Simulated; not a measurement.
Results of PBE (plane waves, PAW) for chalcopyrite AgGaS2.

Run with plane-wave cutoff 520 eV, 8×8×8 k mesh, Fermi–Dirac smearing 0.01 eV, no spin polarisation, scalar-relativistic PAW data made under PBE.

Results at a series of volumes:

```json
[
 {"V (Å³/atom)": "21.250", "E − E_lowest (meV/atom)": "7.22"},
 {"V (Å³/atom)": "21.693", "E − E_lowest (meV/atom)": "1.73"},
 {"V (Å³/atom)": "22.135", "E − E_lowest (meV/atom)": "0.00"},
 {"V (Å³/atom)": "22.578", "E − E_lowest (meV/atom)": "1.62"},
 {"V (Å³/atom)": "23.021", "E − E_lowest (meV/atom)": "6.21"}
]
```

Question: What bulk modulus B0 and pressure derivative B′ does a third-order Birch–Murnaghan fit give?

Answer: V0 = 22.134 Å³/atom, B0 = 60.5 GPa, B′ = 4.9 (fit to the energies at full precision).

Shape and atoms are relaxed at each volume.

Measured, for comparison: bulk modulus 67 GPa (temperature not stated, not corrected to a static lattice, sources range from 60.0 to 72.2; as tabulated in Toher et al. (2017), arXiv:1611.05714). Computed less measured: bulk modulus -10 % (inside the range of the sources held).

Computed values are for the static lattice.
